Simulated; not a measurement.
GaSb (zinc blende, space group No. 216), PBE in a plane-wave PAW code, all energies at zero smearing, with the estimated change up to a 700 eV cutoff added, with one set of potentials and settings (totals compare only within such a set). Cell of 2 atoms (1 Ga, 1 Sb): -10267.932 eV.

```tsv
element	reference phase	E (eV/atom)
Ga	Cmce, 4 atoms in the cell	-3783.0259
Sb	R-3m, 2 atoms in the cell	-6484.5760
```

Formation energy per atom, worked out: (-10267.932 − 1×(-3783.0259) − 1×(-6484.5760))/2 = -0.165 eV/atom (-16 kJ per mol of atoms), at 0 K, without zero-point energy or fitted corrections.

Measured, for comparison: ΔH_f (eV/atom) -0.22 [room temperature; 298 K; as given in Yubo Zhang, Daniil A. Kitchaev, Julia Yang et al., npj Computational Materials (2018), doi:10.1038/s41524-018-0065-z] against -0.17. The calculation is for a static lattice.

Space group F-43m (zinc blende). The PBE relaxation kept the symmetry of its start. The references are the lowest solids computed at this level, not always the standard phases. Spin–orbit coupling is left out wherever it is not named.

Potentials: the earlier of the program's two PAW sets.
